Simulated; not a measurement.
**C₂H₂N₂: geometry at several levels**

The task, for C₂H₂N₂: geometry at several levels.

Computed with an electronic-structure code (the levels named in each step, unless a step's input says otherwise).

**Experimental background.**

From “High‐Resolution Infrared Synchrotron Investigation of (HCN)2 and a Semi‐Experimental Determination of the Dissociation Energy D 0”, 2019, pmc:6916300, for the gas of C2H2N2: rotational constant 0.058257 cm⁻¹; dipole moment 6.023 ± 0.031 D.

The runs below are set against these values where they give the same quantity.

## 1. The system as given

Bond lengths: C1–N2 1.138 Å, C3–N4 1.139 Å, C1–H5 1.057 Å, C3–H6 1.059 Å. Angles: N2–C1–H5 180.0°, N4–C3–H6 179.9°.

Structure file:

```xyz
6

C     0.6439   -1.9833    1.7835
N     0.4399   -1.1046    1.0903
C    -0.3861    1.1811   -1.0798
N    -0.7150    1.9612   -1.8418
H     0.8334   -2.7995    2.4286
H    -0.0818    0.4550   -0.3711
```

## 2. A rough first relaxation, PBE-D4/def2-SVP

This run stands in another session on the same molecule. It ended at:

```xyz
6

C     0.6438   -1.9807    1.7772
N     0.3868   -1.1271    1.0280
C    -0.3870    1.1821   -1.0750
N    -0.6760    2.0126   -1.8436
H     0.8836   -2.7781    2.4770
H    -0.1169    0.4012   -0.3539
```

## 3. Relaxation, HF/STO-3G

Input file input.yaml:

```yaml
crystal:
  periodic: [false, false, false]
  atoms:
    - { symbol: C, position_ang: [0.64378499, -1.98068942, 1.77718704] }
    - { symbol: "N", position_ang: [0.38677387, -1.12713783, 1.02802382] }
    - { symbol: C, position_ang: [-0.38699961, 1.18205076, -1.07500568] }
    - { symbol: "N", position_ang: [-0.67595827, 2.012551, -1.84364287] }
    - { symbol: H, position_ang: [0.8836197, -2.77805574, 2.4770495] }
    - { symbol: H, position_ang: [-0.11694067, 0.40115124, -0.35387181] }
basis:
  gaussian: { orbitals: STO-3G }
hamiltonian:
  xc: hf
relax:
  f_tol: 0.002
  max_steps: 150
```

Started as:

```console
> dft run input.yaml --threads 2 --pin off --max-ram 5120MiB --backend cpu --events-out ev --progress --plain --runs-dir out
```

The program printed, cut to the lines that bear on the results:

```text
Warning: RAYON_NUM_THREADS=2 ignored (pool sized by the plan → 2); use --threads N
[...]
Functional definition: HF
[...]
316 factors; integrals over basis functions are off by at most 5.5e-6 eV
[...]
mean field -4989.33564266 eV, -183.3547029746 hartree, gradient 3.9e-5 eV, S^2 0.000000; 0 other end points of the search recorded, 0 dependent functions left out
[...]
reference -4989.33564266 eV, -183.3547029746 hartree; 14, 14 occupied and 8, 8 virtual orbitals, 316 factors
relax step   1: F+E_penalty+E_count = -4989.33564266 eV  Δ(F+E_penalty+E_count) = +0.000e0 eV  max|allowed force component| = 1.717e0 eV/Å  Δτ_max = 0.0000 Å  (30 SCF iters, accepted)
[...]
relax step   5: F+E_penalty+E_count = -4989.38181775 eV  Δ(F+E_penalty+E_count) = -2.991e-6 eV  max|allowed force component| = 2.430e-3 eV/Å  Δτ_max = 0.0023 Å  (28 SCF iters, accepted)
[...]
relax step   6: F+E_penalty+E_count = -4989.38181923 eV  Δ(F+E_penalty+E_count) = -1.482e-6 eV  max|allowed force component| = 1.267e-4 eV/Å  Δτ_max = 0.0013 Å  (27 SCF iters, accepted)
316 factors; integrals over basis functions are off by at most 5.5e-6 eV
mean field -4989.38181923 eV, -183.3563999322 hartree, gradient 6.7e-6 eV, S^2 0.000000; 1 other end points of the search recorded, 0 dependent functions left out
[...]
reference -4989.38181923 eV, -183.3563999322 hartree; 14, 14 occupied and 8, 8 virtual orbitals, 316 factors
Total energy: -4989.38181923 eV, -183.3563999322 hartree
Atom 0 at     0.641718    -1.975091     1.772276 Å, force     0.000020     0.000021    -0.000021 eV/Å
Atom 1 at     0.372389    -1.142192     1.023131 Å, force    -0.000108    -0.000076    -0.000053 eV/Å
Atom 2 at    -0.384662     1.174029    -1.068351 Å, force     0.000086     0.000070     0.000035 eV/Å
Atom 3 at    -0.657265     2.004685    -1.819535 Å, force     0.000049     0.000035     0.000036 eV/Å
Atom 4 at     0.892177    -2.749687     2.468956 Å, force     0.000079     0.000072     0.000054 eV/Å
Atom 5 at    -0.130078     0.398126    -0.366737 Å, force    -0.000127    -0.000123    -0.000051 eV/Å
Dipole moment:     0.271307    -0.832687     0.751027 e Å
```

It took 5.8 s on 2 threads of AMD EPYC (Zen 3), shared host; peak memory 0.094 GiB.

Step by step:

```csv
step,energy from step 1 (eV),largest force component (eV/Å)
1,0.0000,1.7165
2,-0.0407,0.7864
3,-0.0462,0.0249
4,-0.0462,0.0038
5,-0.0462,0.0024
6,-0.0462,0.0001
```

Step 1 is the start.

Before: Bond lengths: C1–N2 1.164 Å, C3–N4 1.168 Å, C1–H5 1.088 Å, C3–H6 1.097 Å. Angles: N2–C1–H5 180.0°, N4–C3–H6 179.9°.

After: Bond lengths: C1–N2 1.152 Å, C3–N4 1.153 Å, C1–H5 1.071 Å, C3–H6 1.077 Å. Angles: N2–C1–H5 180.0°, N4–C3–H6 180.0°.

## 4. Relaxation, HF/6-31G*

input.yaml: that of step 3 with these lines changed.

```diff
@@ -10,3 +10,3 @@
 basis:
-  gaussian: { orbitals: STO-3G }
+  gaussian: { orbitals: "6-31G*" }
 hamiltonian:
```

Started as:

```console
> dft run input.yaml --threads 2 --pin off --max-ram 5120MiB --backend cpu --events-out ev --progress --plain --runs-dir out
```

The program printed, cut to the lines that bear on the results:

```text
Warning: RAYON_NUM_THREADS=2 ignored (pool sized by the plan → 2); use --threads N
[...]
[... 1 set-up line as earlier in the session ...]
[...]
702 factors; integrals over basis functions are off by at most 2.3e-4 eV
[...]
mean field -5054.51483702 eV, -185.7499941873 hartree, gradient 2.4e-5 eV, S^2 0.000000; 0 other end points of the search recorded, 0 dependent functions left out
[...]
reference -5054.51483702 eV, -185.7499941873 hartree; 14, 14 occupied and 50, 50 virtual orbitals, 702 factors
relax step   1: F+E_penalty+E_count = -5054.51483702 eV  Δ(F+E_penalty+E_count) = +0.000e0 eV  max|allowed force component| = 3.522e0 eV/Å  Δτ_max = 0.0000 Å  (29 SCF iters, accepted)
[...]
relax step   7: F+E_penalty+E_count = -5054.72788164 eV  Δ(F+E_penalty+E_count) = -1.123e-6 eV  max|allowed force component| = 1.255e-3 eV/Å  Δτ_max = 0.0027 Å  (24 SCF iters, accepted)
[...]
702 factors; integrals over basis functions are off by at most 2.0e-4 eV
mean field -5054.72788168 eV, -185.7578234342 hartree, gradient 2.6e-5 eV, S^2 0.000000; 1 other end points of the search recorded, 0 dependent functions left out
[...]
reference -5054.72788168 eV, -185.7578234342 hartree; 14, 14 occupied and 50, 50 virtual orbitals, 702 factors
Total energy: -5054.72788168 eV, -185.7578234342 hartree
Atom 0 at     0.657534    -2.023387     1.815680 Å, force    -0.000106     0.000266    -0.000534 eV/Å
Atom 1 at     0.391369    -1.207366     1.078773 Å, force     0.000107    -0.000281     0.000799 eV/Å
Atom 2 at    -0.401740     1.226008    -1.115103 Å, force     0.000307     0.000936     0.000303 eV/Å
Atom 3 at    -0.667972     2.043601    -1.853255 Å, force    -0.000253    -0.000148    -0.000251 eV/Å
Atom 4 at     0.906880    -2.787853     2.505983 Å, force    -0.000021     0.000078    -0.000042 eV/Å
Atom 5 at    -0.151790     0.458867    -0.422338 Å, force    -0.000033    -0.000852    -0.000276 eV/Å
Dipole moment:     0.351503    -1.078424     0.973669 e Å
```

It took 14 s on 2 threads of AMD EPYC (Zen 3), shared host; peak memory 0.11 GiB.

The steps of the relaxation:

```csv
step,energy from step 1 (eV),largest force component (eV/Å)
1,0.0000,3.5218
2,-0.1992,1.1097
3,-0.2120,0.0496
4,-0.2130,0.0225
5,-0.2130,0.0025
6,-0.2130,0.0002
7,-0.2130,0.0013
8,-0.2130,0.0009
```

Step 1 is the start.

Before: Bond lengths: C1–N2 1.164 Å, C3–N4 1.168 Å, C1–H5 1.088 Å, C3–H6 1.097 Å. Angles: N2–C1–H5 180.0°, N4–C3–H6 179.9°.

After: Bond lengths: C1–N2 1.131 Å, C3–N4 1.133 Å, C1–H5 1.060 Å, C3–H6 1.063 Å. Angles: N2–C1–H5 180.0°, N4–C3–H6 180.0°.

## 5. Relaxation, LDA/def2-SVP

input.yaml: that of step 4 with these lines changed.

```diff
@@ -10,5 +10,5 @@
 basis:
-  gaussian: { orbitals: "6-31G*" }
+  gaussian: { orbitals: def2-SVP }
 hamiltonian:
-  xc: hf
+  xc: lda
 relax:
```

Started as:

```console
> dft run input.yaml --threads 2 --pin off --max-ram 5120MiB --backend cpu --events-out ev --progress --plain --runs-dir out
```

The program printed, cut to the lines that bear on the results:

```text
Warning: RAYON_NUM_THREADS=2 ignored (pool sized by the plan → 2); use --threads N
[...]
Functional definition: SPW92
[...]
776 factors; their error is unknown
[...]
mean field -5036.51936444 eV, -185.0886727678 hartree, gradient 7.3e-5 eV, S^2 0.000000; 0 other end points of the search recorded, 0 dependent functions left out
[...]
reference -5036.51938842 eV, -185.0886736491 hartree; 14, 14 occupied and 52, 52 virtual orbitals, 776 factors
relax step   1: F+E_penalty+E_count = -5036.51936444 eV  Δ(F+E_penalty+E_count) = +0.000e0 eV  max|allowed force component| = 6.321e-1 eV/Å  Δτ_max = 0.0000 Å  (23 SCF iters, accepted)
[...]
relax step   7: F+E_penalty+E_count = -5036.53792340 eV  Δ(F+E_penalty+E_count) = -2.252e-6 eV  max|allowed force component| = 8.940e-4 eV/Å  Δτ_max = 0.0020 Å  (22 SCF iters, accepted)
[...]
relax step   8: F+E_penalty+E_count = -5036.53792397 eV  Δ(F+E_penalty+E_count) = -5.766e-7 eV  max|allowed force component| = 4.803e-4 eV/Å  Δτ_max = 0.0017 Å  (21 SCF iters, accepted)
776 factors; their error is unknown
[...]
mean field -5036.53792397 eV, -185.0893548180 hartree, gradient 1.1e-5 eV, S^2 0.000000; 1 other end points of the search recorded, 0 dependent functions left out
[...]
reference -5036.53794754 eV, -185.0893556842 hartree; 14, 14 occupied and 52, 52 virtual orbitals, 776 factors
Total energy: -5036.53794754 eV, -185.0893556842 hartree
Atom 0 at     0.624597    -1.922665     1.724951 Å, force    -0.000299     0.000353    -0.000480 eV/Å
Atom 1 at     0.352978    -1.086014     0.971351 Å, force     0.000129     0.000114     0.000052 eV/Å
Atom 2 at    -0.370131     1.129863    -1.028387 Å, force    -0.000155    -0.000326     0.000087 eV/Å
Atom 3 at    -0.644555     1.967960    -1.785658 Å, force     0.000239     0.000115     0.000149 eV/Å
Atom 4 at     0.880434    -2.710960     2.434918 Å, force     0.000113     0.000080     0.000057 eV/Å
Atom 5 at    -0.109042     0.331687    -0.307435 Å, force    -0.000027    -0.000337     0.000135 eV/Å
Dipole moment:     0.340916    -1.045958     0.943504 e Å
```

It took 12 s on 2 threads of AMD EPYC (Zen 3), shared host; peak memory 0.12 GiB.

The steps of the relaxation:

```
step  E - E(step 1) (eV)  largest force component (eV/Å)
   1              0.0000                          0.6321
   2             -0.0077                          0.2228
   3              0.0051                          1.3245
   4             -0.0155                          0.0431
   5             -0.0185                          0.0261
   6             -0.0186                          0.0014
   7             -0.0186                          0.0009
   8             -0.0186                          0.0005
```

Step 1 is the start. Step 3 was tried and not accepted.

Before: Bond lengths: C1–N2 1.164 Å, C3–N4 1.168 Å, C1–H5 1.088 Å, C3–H6 1.097 Å. Angles: N2–C1–H5 180.0°, N4–C3–H6 179.9°.

After: Bond lengths: C1–N2 1.158 Å, C3–N4 1.162 Å, C1–H5 1.091 Å, C3–H6 1.107 Å. Angles: N2–C1–H5 180.0°, N4–C3–H6 180.0°.

## 6. Relaxation, PBE-D4/def2-SVP

input.yaml: that of step 5 with these lines changed.

```diff
@@ -12,3 +12,4 @@
 hamiltonian:
-  xc: lda
+  xc: pbe
+  dispersion: d4
 relax:
```

Started as:

```console
> dft run input.yaml --threads 2 --pin off --max-ram 5120MiB --backend cpu --events-out ev --progress --plain --runs-dir out
```

The program printed, cut to the lines that bear on the results:

```text
Warning: RAYON_NUM_THREADS=2 ignored (pool sized by the plan → 2); use --threads N
[...]
Functional definition: PBE
[...]
776 factors; their error is unknown
[...]
mean field -5074.52743051 eV, -186.4854434331 hartree, gradient 6.0e-5 eV, S^2 0.000000; 0 other end points of the search recorded, 0 dependent functions left out
[...]
reference -5074.52745628 eV, -186.4854443800 hartree; 14, 14 occupied and 52, 52 virtual orbitals, 776 factors
relax step   1: F+E_penalty+E_count = -5074.58331807 eV  Δ(F+E_penalty+E_count) = +0.000e0 eV  max|allowed force component| = 4.049e-3 eV/Å  Δτ_max = 0.0000 Å  (23 SCF iters, accepted)
[...]
relax step   4: F+E_penalty+E_count = -5074.58336892 eV  Δ(F+E_penalty+E_count) = -4.892e-6 eV  max|allowed force component| = 7.303e-3 eV/Å  Δτ_max = 0.0026 Å  (21 SCF iters, accepted)
[...]
relax step   5: F+E_penalty+E_count = -5074.58337109 eV  Δ(F+E_penalty+E_count) = -2.177e-6 eV  max|allowed force component| = 2.995e-4 eV/Å  Δτ_max = 0.0009 Å  (21 SCF iters, accepted)
776 factors; their error is unknown
mean field -5074.52748870 eV, -186.4854455713 hartree, gradient 9.2e-6 eV, S^2 0.000000; 1 other end points of the search recorded, 0 dependent functions left out
[...]
reference -5074.52751448 eV, -186.4854465187 hartree; 14, 14 occupied and 52, 52 virtual orbitals, 776 factors
Total energy: -5074.58339688 eV, -186.4875001590 hartree
Atom 0 at     0.643616    -1.980878     1.777501 Å, force    -0.000113     0.000299    -0.000266 eV/Å
Atom 1 at     0.370555    -1.139819     1.019863 Å, force     0.000023    -0.000203     0.000140 eV/Å
Atom 2 at    -0.387230     1.181935    -1.075472 Å, force    -0.000059     0.000058    -0.000100 eV/Å
Atom 3 at    -0.662725     2.024244    -1.836223 Å, force     0.000091    -0.000036     0.000118 eV/Å
Atom 4 at     0.898675    -2.766558     2.485238 Å, force     0.000100    -0.000109     0.000149 eV/Å
Atom 5 at    -0.128612     0.390946    -0.361167 Å, force    -0.000042    -0.000010    -0.000040 eV/Å
Dipole moment:     0.323629    -0.993154     0.895809 e Å
```

Run time: 11 s. Hardware: 2 threads of AMD EPYC (Zen 3), shared host; peak memory 0.12 GiB.

Relaxation path:

```
step  E - E(step 1) (eV)  largest force component (eV/Å)
   1              0.0000                          0.0040
   2              0.0000                          0.0041
   3              0.0000                          0.0179
   4             -0.0001                          0.0073
   5             -0.0001                          0.0003
```

Step 1 is the start.

Before: Bond lengths: C1–N2 1.164 Å, C3–N4 1.168 Å, C1–H5 1.088 Å, C3–H6 1.097 Å. Angles: N2–C1–H5 180.0°, N4–C3–H6 179.9°.

After: Bond lengths: C1–N2 1.164 Å, C3–N4 1.168 Å, C1–H5 1.088 Å, C3–H6 1.097 Å. Angles: N2–C1–H5 180.0°, N4–C3–H6 180.0°.

## 7. Relaxation, PBE0-D4/def2-TZVPP

This run stands in another session on the same molecule. It ended at:

```xyz
6

C     0.6447   -1.9845    1.7807
N     0.3756   -1.1591    1.0361
C    -0.3886    1.1862   -1.0793
N    -0.6588    2.0131   -1.8258
H     0.8962   -2.7560    2.4766
H    -0.1348    0.4101   -0.3785
```

## 8. Relaxation, MP2/def2-TZVPP

Input file input.yaml:

```yaml
crystal:
  periodic: [false, false, false]
  atoms:
    - { symbol: C, position_ang: [0.64469388, -1.9845406, 1.78072376] }
    - { symbol: "N", position_ang: [0.37558543, -1.15908772, 1.0360803] }
    - { symbol: C, position_ang: [-0.38856578, 1.18622638, -1.07929413] }
    - { symbol: "N", position_ang: [-0.65875465, 2.0131444, -1.82584974] }
    - { symbol: H, position_ang: [0.89617075, -2.75596054, 2.47655035] }
    - { symbol: H, position_ang: [-0.13484962, 0.4100881, -0.37847054] }
basis:
  gaussian: { orbitals: def2-TZVPP }
correlation:
  method: mp2
relax:
  f_tol: 0.002
  max_steps: 40
```

Started as:

```console
> dft run input.yaml --threads 2 --pin off --max-ram 5120MiB --backend cpu --events-out ev --progress --plain --runs-dir out
```

The program printed, cut to the lines that bear on the results:

```text
Warning: RAYON_NUM_THREADS=2 ignored (pool sized by the plan → 2); use --threads N
[...]
[... 1 set-up line as earlier in the session ...]
[...]
1042 factors; integrals over basis functions are off by at most 3.2e-4 eV
[...]
mean field -5056.73399407 eV, -185.8315467048 hartree, gradient 1.3e-6 eV, S^2 0.000000; 0 other end points of the search recorded, 0 dependent functions left out
4 core orbitals not correlated: weight in the atoms' cores, before any rotation towards them, 1.000 or more for the frozen orbitals, at most 0.000 for the correlated occupied ones
reference -5056.73399407 eV, -185.8315467048 hartree; 10, 10 occupied and 138, 138 virtual orbitals, 1042 factors
second order -18.67484148 eV of doubles, -0.00000000 eV of singles
[...]
relax step   1: F+E_penalty+E_count = -5075.40883555 eV  Δ(F+E_penalty+E_count) = +0.000e0 eV  max|allowed force component| = 1.814e0 eV/Å  Δτ_max = 0.0000 Å  (50 SCF iters, accepted)
[...]
reference -5056.56499561 eV, -185.8253361260 hartree; 10, 10 occupied and 138, 138 virtual orbitals, 1042 factors
second order -18.89121272 eV of doubles, -0.00000000 eV of singles
[...]
Total energy: -5075.45620833 eV, -186.5195753885 hartree
Atom 0 at     0.652012    -2.006552     1.800704 Å, force    -0.000133     0.000285    -0.000403 eV/Å
Atom 1 at     0.378154    -1.166184     1.042697 Å, force    -0.000042     0.000107    -0.000053 eV/Å
Atom 2 at    -0.392152     1.196798    -1.088959 Å, force     0.000585    -0.001398     0.001386 eV/Å
Atom 3 at    -0.666493     2.038764    -1.848380 Å, force     0.000041    -0.000349     0.000246 eV/Å
Atom 4 at     0.902716    -2.775923     2.494618 Å, force     0.000203    -0.000532     0.000565 eV/Å
Atom 5 at    -0.139957     0.422966    -0.390940 Å, force    -0.000654     0.001888    -0.001740 eV/Å
Dipole moment:     0.332284    -1.019656     0.919719 e Å
Checks for a lower state left out: cluster_reference
```

Wall time 47 s (2 threads of AMD EPYC (Zen 3), shared host); peak memory 0.49 GiB.

The steps of the relaxation:

```csv
step,E - E(step 1) (eV),largest force component (eV/Å)
1,0.0000,1.8136
2,-0.0473,0.0771
3,-0.0474,0.0053
4,-0.0474,0.0019
```

Step 1 is the start.

Before: Bond lengths: C1–N2 1.144 Å, C3–N4 1.146 Å, C1–H5 1.069 Å, C3–H6 1.076 Å. Angles: N2–C1–H5 180.0°, N4–C3–H6 180.0°.

After: Bond lengths: C1–N2 1.164 Å, C3–N4 1.167 Å, C1–H5 1.066 Å, C3–H6 1.072 Å. Angles: N2–C1–H5 180.0°, N4–C3–H6 180.0°.

## 9. The levels compared

```
             level  C1–N2 (Å)  C3–N4 (Å)  rotational constants (MHz)  dipole (D)  CPU time
         HF/STO-3G     1.1522     1.1526                      1805.7        5.54     5.3 s
         HF/6-31G*     1.1313     1.1332                      1708.2        7.18      15 s
      LDA/def2-SVP     1.1583     1.1624                      1907.6        6.96      14 s
   PBE-D4/def2-SVP     1.1645     1.1680                      1786.6        6.61      13 s
PBE0-D4/def2-TZVPP     1.1438     1.1464                        1784        6.94      59 s
    MP2/def2-TZVPP     1.1644     1.1666                      1746.7        6.79      74 s
```

Constants are for the commonest isotopes at the equilibrium geometry; times are CPU times of the relaxations.

## 10. Summary of results

| quantity | value |
| --- | --- |
| C1–N2 at MP2/def2-TZVPP | 1.164 Å |
| C3–N4 at MP2/def2-TZVPP | 1.167 Å |

The C–N distance spreads over 0.033 Å, from HF/6-31G* (shortest) to PBE-D4/def2-SVP. The geometry at MP2/def2-TZVPP gives a rotational constant B of 0.058264 cm⁻¹ for the commonest isotopes; measured is 0.058257 cm⁻¹ (quoted in “High‐Resolution Infrared Synchrotron Investigation of (HCN)2 and a Semi‐Experimental Determination of the Dissociation Energy D 0”, 2019, pmc:6916300), a miss of +0.0 %. Ground-state constants hold zero-point motion. The misses by level: HF/STO-3G +3.4 % (5.3 s); HF/6-31G* -2.2 % (15 s); LDA/def2-SVP +9.2 % (14 s); PBE-D4/def2-SVP +2.3 % (13 s); PBE0-D4/def2-TZVPP +2.1 % (59 s); MP2/def2-TZVPP +0.0 % (74 s). Measured dipole moment of C2H2N2: 6.023 D (quoted in “High‐Resolution Infrared Synchrotron Investigation of (HCN)2 and a Semi‐Experimental Determination of the Dissociation Energy D 0”, 2019, pmc:6916300). This calculation gives 6.79 D (+12.7 %). That is MP2/def2-TZVPP.
